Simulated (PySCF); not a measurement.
# cyclohexene (C6H10): geometry, electronic excitations

Wanted: the electronic excitations of cyclohexene (C6H10) (`C1=CCCCC1`), by calculation.

The runs use PySCF 2.14.0, with density-fitted response routines of our own; the level of theory stands in each step. All values are computed, except where a source is named. Atoms count from 0, in the outputs and in this text.

**Experimental background.**

From NIST CCCBDB Release 22 (SRD 101), experimental dipoles, for the gas: dipole moment 0.331 D.

How close the calculation comes is told below.

## 1. Starting geometry

16 atoms, charge 0, multiplicity 1; geometry from: MMFF94s.

Bonds of the start (Å): C0–C1 1.34, C1–C2 1.50, C2–C3 1.53, C3–C4 1.53, C4–C5 1.53, C5–C0 1.50, C0–H6 1.09, C1–H7 1.09, C2–H8 1.10, C2–H9 1.10, C3–H10 1.10, C3–H11 1.10, C4–H12 1.10, C4–H13 1.10, C5–H14 1.10, C5–H15 1.10.

## 2. Geometry optimisation at PBE0-D3(BJ)/def2-SVP

What the job is given:

```
{"job": {"xc": "PBE0", "basis": "def2-SVP", "d3": "d3bj", "grid": 1, "kind": "geom"}, "charge": 0, "multiplicity": 1}
C     -0.009642     1.523890     0.345235
C      1.202958     0.952947     0.293774
C      1.414304    -0.495353    -0.039357
C      0.168247    -1.164381    -0.625506
C     -1.091772    -0.752483     0.130964
C     -1.283799     0.766228     0.109244
H     -0.095703     2.583827     0.571159
H      2.087941     1.551246     0.495664
H      2.238947    -0.588096    -0.755140
H      1.720697    -1.018759     0.874143
H      0.064095    -0.883814    -1.681538
H      0.286434    -2.253452    -0.596636
H     -1.018832    -1.097830     1.170283
H     -1.970239    -1.241441    -0.305033
H     -2.019481     1.043608     0.872666
H     -1.694153     1.073863    -0.859922
```

Started as:

```console
$ OMP_NUM_THREADS=1 python probes_run.py task.json out
```

The driver reads the jobs from task.json and runs them one after another.

Standard output:

```text
step   0  E = -234.20580620  max force = 0.009746
step   1  E = -234.20665291  max force = 0.001099
step   2  E = -234.20667712  max force = 0.000297
step   3  E = -234.20668687  max force = 0.000243
optimisation converged
```

Run time: 26 s. Hardware: 1 thread of Arm Neoverse V1, shared host; peak memory 0.58 GiB.

Step by step:

| step | energy from step 0 (eV) | largest force component (eV/Å) |
| --- | --- | --- |
| 0 | 0.0000 | 0.5012 |
| 1 | -0.0230 | 0.0565 |
| 2 | -0.0237 | 0.0153 |
| 3 | -0.0240 | 0.0125 |

Close pairs (by a distance rule), those that changed most:

| bond | before (Å) | after (Å) | change (Å) |
| --- | --- | --- | --- |
| C5–H15 | 1.097 | 1.107 | +0.010 |
| C2–H9 | 1.097 | 1.107 | +0.010 |
| C0–H6 | 1.087 | 1.095 | +0.008 |
| C1–H7 | 1.087 | 1.095 | +0.008 |
| C2–H8 | 1.096 | 1.103 | +0.007 |
| C5–H14 | 1.096 | 1.103 | +0.007 |
| C3–H10 | 1.098 | 1.104 | +0.007 |
| C4–H12 | 1.098 | 1.104 | +0.007 |

The end geometry stands in the next job.

| at the end point | value |
| --- | --- |
| point group (found at 0.08 Å tolerance) | C2 |
| rotational constants (GHz, main isotopes) | 4.757, 4.562, 2.564 |
| dipole moment (D) | 0.29 |

## 3. Excited states and response: PBE0/6-31+G*

What the job is given:

```
{"job": {"kind": "uv", "xc": "PBE0", "basis": "6-31+G*"}, "charge": 0, "multiplicity": 1}
C     -0.014929     1.513722     0.336779
C      1.194764     0.943598     0.295564
C      1.413761    -0.504003    -0.031101
C      0.169541    -1.155191    -0.627984
C     -1.084454    -0.750043     0.138067
C     -1.290247     0.761438     0.096965
H     -0.094523     2.583441     0.557882
H      2.080320     1.552487     0.506632
H      2.267537    -0.602077    -0.722892
H      1.723790    -1.040901     0.885638
H      0.064930    -0.840429    -1.681148
H      0.281002    -2.250832    -0.639331
H     -0.984253    -1.073964     1.188873
H     -1.969909    -1.266341    -0.264863
H     -2.045369     1.066431     0.841206
H     -1.712083     1.063353    -0.880650
```

Method: TDDFT PBE0/6-31+G*, vertical, gas phase, core orbitals frozen in the response.

Standard output:

```text
coarse grid: 12720 points
cycle   1  E = -234.3684487820  dE =  6.365e-01  |g| = 3.947e-01  |ddm| = 3.981e+00
cycle   2  E = -234.3524663399  dE =  1.598e-02  |g| = 4.756e-01  |ddm| = 2.614e+00
cycle   3  E = -234.4137818783  dE = -6.132e-02  |g| = 3.045e-02  |ddm| = 1.942e+00
cycle   4  E = -234.4139851769  dE = -2.033e-04  |g| = 7.266e-03  |ddm| = 1.134e-01
cycle   5  E = -234.4139963747  dE = -1.120e-05  |g| = 3.159e-03  |ddm| = 3.004e-02
cycle   6  E = -234.4139990276  dE = -2.653e-06  |g| = 2.102e-04  |ddm| = 6.512e-03
final grid: 120968 points
cycle   7  E = -234.3616747032  dE = -2.861e-05  |g| = 7.804e-03  |ddm| = 7.699e-02
cycle   8  E = -234.3616670336  dE =  7.670e-06  |g| = 9.645e-03  |ddm| = 5.018e-02
cycle   9  E = -234.3616918965  dE = -2.486e-05  |g| = 4.298e-04  |ddm| = 2.843e-02
cycle  10  E = -234.3616919396  dE = -4.310e-08  |g| = 7.168e-05  |ddm| = 1.640e-03
cycle  11  E = -234.3616919405  dE = -8.476e-10  |g| = 4.528e-05  |ddm| = 2.630e-04
cycle  12  E = -234.3616919410  dE = -5.422e-10  |g| = 3.597e-06  |ddm| = 1.024e-04
converged SCF energy = -234.3616919410

Static polarisability (au): isotropic 66.867, principal 54.678 67.312 78.610

Singlet excitations
state   eV       nm        f      main configurations
  1   6.0846    203.8   0.01067   H->L 0.83, H->L+1 0.12
  2   6.6798    185.6   0.06298   H->L+3 0.45, H->L+1 0.36, H->L 0.15
  3   6.7944    182.5   0.00020   H->L+2 0.92
  4   6.8761    180.3   0.01379   H->L+4 0.94
  5   7.0511    175.8   0.16445   H->L+1 0.43, H->L+3 0.35, H->L+5 0.18
  6   7.3303    169.1   0.00088   H->L+6 0.95
  7   7.3900    167.8   0.06838   H->L+5 0.78, H->L+3 0.14
  8   7.5755    163.7   0.00028   H-1->L 0.57, H-1->L+1 0.37
  9   7.9039    156.9   0.04359   H->L+7 0.96
 10   7.9582    155.8   0.00008   H-2->L 0.71, H-2->L+1 0.25

Triplet excitations (Tamm-Dancoff, eV): 4.2665 6.0109 6.7237 6.7375
```

It took 16 s on 1 thread of Arm Neoverse V1, shared host; peak memory 0.6 GiB.

The orbitals next to the gap, with their largest atomic shares:

| orbital | eV | atoms |
| --- | --- | --- |
| HOMO−3 | -9.10 | C3 22 %, C4 22 %, H10 13 % |
| HOMO−2 | -8.86 | C3 19 %, C4 19 %, C2 12 % |
| HOMO−1 | -8.55 | C5 14 %, C2 14 %, C4 12 % |
| HOMO | -6.78 | C1 39 %, C0 39 %, H15 4 % |
| LUMO | 0.36 | C1 18 %, C0 18 %, C3 16 % |
| LUMO+1 | 0.71 | C1 35 %, C0 35 %, C2 8 % |
| LUMO+2 | 1.00 | C5 24 %, C2 24 %, C3 17 % |

With each of the 10 states as a Gaussian band of 0.4 eV half-width at 1/e, the curve within the window shown has maxima at 176 nm (ε 9,600) L/(mol cm). Beyond the last state computed it falls off for lack of states. The curve at chosen wavelengths:

| nm | ε (L/mol/cm) |
| --- | --- |
| 150 | 834 |
| 153 | 1536 |
| 156 | 2225 |
| 159 | 2885 |
| 162 | 3777 |
| 165 | 5129 |
| 168 | 6828 |
| 171 | 8438 |
| 174 | 9437 |
| 177 | 9508 |
| 180 | 8692 |
| 183 | 7296 |
| 186 | 5698 |
| 189 | 4192 |
| 192 | 2944 |
| 195 | 2013 |
| 198 | 1379 |
| 201 | 973 |
| 204 | 716 |
| 207 | 542 |
| 210 | 410 |
| 213 | 302 |
| 216 | 213 |
| 219 | 142 |
| 222 | 90 |
| 225 | 54 |

Ground-state properties from the same run:

| property | computed | measured |
| --- | --- | --- |
| dipole moment (D) | 0.35 | 0.33 |
| polarisability (Å³) | 9.91 | – |
| HOMO–LUMO gap (eV) | 7.14 | – |
| −ε(HOMO) (eV) | 6.78 | – |

Measured: gas; NIST CCCBDB Release 22 (SRD 101), experimental dipoles.

## 4. Summary of results

| quantity | value |
| --- | --- |
| point group | C2 |
| rotational constants (main isotopes) | 4.76, 4.56, 2.56 GHz |
| lowest singlet (PBE0/6-31+G*) | 6.08 eV (204 nm), f = 0.011 |
| brightest single state of those computed | state 5, 7.05 eV, f = 0.164 |
| lowest triplet | 4.27 eV |

Relaxing lowered the energy by 0.024 eV in 3 steps; the close pair that moved most is C5–H15, from 1.097 to 1.107 Å. The first singlet state (HOMO→LUMO 0.83, HOMO→LUMO+1 0.12) lies at 6.08 eV and is weak; of the 10 states computed, the strongest absorption comes from state 5 at 7.05 eV. The lowest triplet lies 1.82 eV below the lowest singlet (triplets in Tamm-Dancoff, singlets in full TDDFT). States above −ε(HOMO) lie where TDDFT describes them poorly and they hang on the basis; the brightest is among them. The dipole moment, 0.35 D, compares with 0.33 D measured (one conformer here).
